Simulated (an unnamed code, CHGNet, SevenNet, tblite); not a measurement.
## Zinc-blende BAs, elastic constant C44

Reference value: 149 GPa (measured, room temperature, not corrected to a static lattice, our sources range from 149 to 173; as tabulated in Kang et al. (2019), arXiv:1911.11281).

| level (code) | value (GPa) | cell (Å³/atom) |
|---|---|---|
| GFN1-xTB (tblite) | 154 | 13.09 |
| GFN2-xTB (tblite) | 105 | 14.53 |
| CHGNet 0.3.0 | 40.1 | 14.23 |
| SevenNet-l3i5 | 68.2 | 14.00 |
| LDA (unnamed code) | 156 | 13.25 |
| PBE (unnamed code) | ? | 13.90 |
| PBEsol (unnamed code) | 150 | 13.55 |
| PBE-D3(BJ) (unnamed code) | 154 | 13.52 |
| r²SCAN (unnamed code) | 157 | 13.68 |
| HSE06 (unnamed code) | 160 | 13.58 |
| PBE0 (unnamed code) | 161 | 13.57 |

Problem. Complete the blanks.

Solution. 
- PBE (unnamed code), value (GPa): 145

Differences against the reference: GFN1-xTB +3.4 %, GFN2-xTB -30 %, CHGNet 0.3.0 -73 %, SevenNet-l3i5 -54 %, LDA +4.7 %, PBE -2.7 %, PBEsol +0.7 %, PBE-D3(BJ) +3.4 %, r²SCAN +5.4 %, HSE06 +7.4 %, PBE0 +8.1 %.

The reference is not for a static lattice or low temperature, so close values are not ranked against it. Off by more than 40 %, or 56 % on the side where a correction would as a rule narrow the miss (bounds picked here): CHGNet 0.3.0 (-73 %), SevenNet-l3i5 (-54 %).

The measured value isn't corrected to a static lattice, so vibrations enter the comparison. A static lattice is as a rule stiffer than a warm one, by over a tenth in soft solids.  GFN1-xTB, GFN2-xTB: the method was fitted mainly to molecules. GFN1-xTB, GFN2-xTB: the run uses a supercell at the zone centre in place of a k mesh. PBE-D3(BJ): the dispersion coefficients are held fixed in the derivatives. Each level is taken at its own relaxed cell. Cutoffs and k meshes differ between the levels. The unnamed code's density-functional and Hartree–Fock values are scalar-relativistic unless marked +SOC, with PAW data made under PBE.

Machine-learned potentials (CHGNet 0.3.0, SevenNet-l3i5) are trained on DFT data: a solid inside that data is no test of them.

Differences are worked out from the printed values.
